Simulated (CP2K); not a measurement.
# SVWN5/cc-pVDZ run of OCS (carbonyl sulfide)

Aim: energy and forces of OCS (carbonyl sulfide). 

Program for the calculation: CP2K 2026.2.

**Experimental background.**

NIST CCCBDB quotes, for the gas: dipole moment 0.71 D.

The results are compared with them further down.

## (1) The system as given

OCS has 3 atoms, charge 0, and is taken as a singlet. SMILES: `O=C=S`. Geometry: relaxed at PBE0-D4/def2-TZVP.

Bond lengths: O1–C2 1.152 Å, C2–S3 1.558 Å. Angles: O1–C2–S3 180.0°.

## (2) Energy and gradient at SVWN5/cc-pVDZ

The input, molecule.xyz:

```xyz
3

O      0.921990     0.684410     0.582150
C      0.096740     0.071800     0.061080
S     -1.018720    -0.756210    -0.643230
```

The input, qs.inp:

```
&GLOBAL
   PROJECT qs
   RUN_TYPE ENERGY_FORCE
   PRINT_LEVEL MEDIUM
&END GLOBAL
&FORCE_EVAL
   METHOD QS
   &DFT
      BASIS_SET_FILE_NAME ./cc_pvdz.basis
      POTENTIAL_FILE_NAME POTENTIAL
      CHARGE 0
      MULTIPLICITY 1
      &QS
         METHOD GAPW
         EPS_DEFAULT 1.0E-10
      &END QS
      &MGRID
         CUTOFF 280
         REL_CUTOFF 50
         NGRIDS 4
      &END MGRID
      &POISSON
         PERIODIC NONE
         POISSON_SOLVER MULTIPOLE
      &END POISSON
      &SCF
         SCF_GUESS ATOMIC
         EPS_SCF 1.0E-06
         MAX_SCF 50
         &OT ON
            MINIMIZER CG
            PRECONDITIONER FULL_ALL
         &END OT
         &OUTER_SCF
            EPS_SCF 1.0E-06
            MAX_SCF 5
         &END OUTER_SCF
      &END SCF
      &XC
         &XC_FUNCTIONAL
            &LDA_X
            &END LDA_X
            &LDA_C_VWN
            &END LDA_C_VWN
         &END XC_FUNCTIONAL
      &END XC
      &PRINT
         &MOMENTS
            PERIODIC F
            REFERENCE COM
            MAX_MOMENT 1
         &END MOMENTS
         &MO_CUBES
            NLUMO 5
            NHOMO -1
            WRITE_CUBE F
         &END MO_CUBES
         &HIRSHFELD OFF
         &END HIRSHFELD
      &END PRINT
   &END DFT
   &SUBSYS
      &CELL
         ABC [angstrom] 10.1 9.6 9.4
         PERIODIC NONE
      &END CELL
      &TOPOLOGY
         COORD_FILE_NAME molecule.xyz
         COORD_FILE_FORMAT XYZ
         &CENTER_COORDINATES
         &END CENTER_COORDINATES
      &END TOPOLOGY
      &KIND O
         BASIS_SET cc-pVDZ
         POTENTIAL ALL
      &END KIND
      &KIND C
         BASIS_SET cc-pVDZ
         POTENTIAL ALL
      &END KIND
      &KIND S
         BASIS_SET cc-pVDZ
         POTENTIAL ALL
      &END KIND
   &END SUBSYS
   &PRINT
      &FORCES ON
      &END FORCES
   &END PRINT
&END FORCE_EVAL
```

Command:

```console
$ OMP_NUM_THREADS=2 cp2k.psmp -i qs.inp -o qs.out
```

The log of the run:

```text
CP2K| version string:                                       CP2K version 2026.2
[...]
 GLOBAL| Method name                                                        CP2K
[...]
 GLOBAL| Run type                                                   ENERGY_FORCE
[...]
 DFT| Spin restricted Kohn-Sham (RKS) calculation                            RKS
 DFT| Multiplicity                                                             1
[...]
 DFT| Charge                                                                   0
[...]
 FUNCTIONAL| LDA_X:
[...]
 FUNCTIONAL| LDA_C_VWN:
[...]
 QS| Method:                                                                GAPW
[...]
 QS| Density cutoff [a.u.]:                                                140.0
[...]
 QS| Relative density cutoff [a.u.]:                                        25.0
[...]
                             - Atoms:                                          3
[...]
                             - Spherical basis functions:                     46
[...]
 Number of electrons:                                                         30
[...]
     1 OT CG       0.15E+00    0.2     0.47523516      -489.6171364411 -4.90E+02
[...]
    50 OT CG       0.34E+00    0.2     0.00000086      -509.3110578523 -1.17E-10
  *** SCF run converged in    50 steps ***
[...]
  Overlap energy of the core charge distribution:               0.00001016364311
  Self energy of the core charge distribution:               -273.96635897575982
  Core Hamiltonian energy:                                   -242.20992641810105
  Hartree energy:                                              50.18995561740361
  Exchange-correlation energy:                                -10.37409568241702
[...]
                     Mulliken Population Analysis
 #  Atom  Element  Kind  Atomic population                           Net charge
       1     O        1          8.020014                             -0.020014
       2     C        2          5.939406                              0.060594
       3     S        3         16.040580                             -0.040580
 # Total charge                             30.000000                 -0.000000
[...]
  Dipole moment [Debye]
    X= -0.3146530E+00 Y= -0.2331188E+00 Z= -0.1981562E+00  Total=      0.4388813
[...]
 WARNING : did not converge in ot_eigensolver
 number of iterations          299  exceeded maximum
 current gradient / target gradient   3.8412611591897151E-004  /    1.0000000000000001E-005
[...]
 HOMO - LUMO gap [eV] :    5.757996
[...]
 ENERGY| Total FORCE_EVAL ( QS ) energy [hartree]           -509.311057852413001
 FORCES| Atomic forces [hartree/bohr]
 FORCES|   Atom     x               y               z               |f|
 FORCES|      1  2.53917025E-02  1.88421957E-02  1.60121492E-02   3.54422886E-02
 FORCES|      2 -1.34194877E-02 -9.95587454E-03 -8.46960104E-03   1.87332920E-02
 FORCES|      3 -1.18224239E-02 -8.89515730E-03 -7.21181421E-03   1.64591554E-02
 FORCES| Sum     1.49790897E-04 -8.83613259E-06  3.30734001E-04
 FORCES| Total atomic force                                       3.63180905E-04
[...]
```

Wall time 17 s (2 threads of Arm Neoverse V2, shared host); peak memory 0.52 GiB.

## (3) Summary of results

At SVWN5/cc-pVDZ:

| quantity | value |
| --- | --- |
| total energy | -509.31106 Eh |
| dipole moment | 0.44 D |
| HOMO energy | -7.38 eV |
| LUMO energy | -1.63 eV |
| HOMO–LUMO gap | 5.76 eV |
| largest force on an atom | 1.823 eV/Å |

**Reading.** The largest force is 1.82 eV/Å: the shape isn't a stationary point for this species at this level. The measured dipole moment is 0.71 D (NIST CCCBDB); the computed value is 0.27 D (38 %) too low.
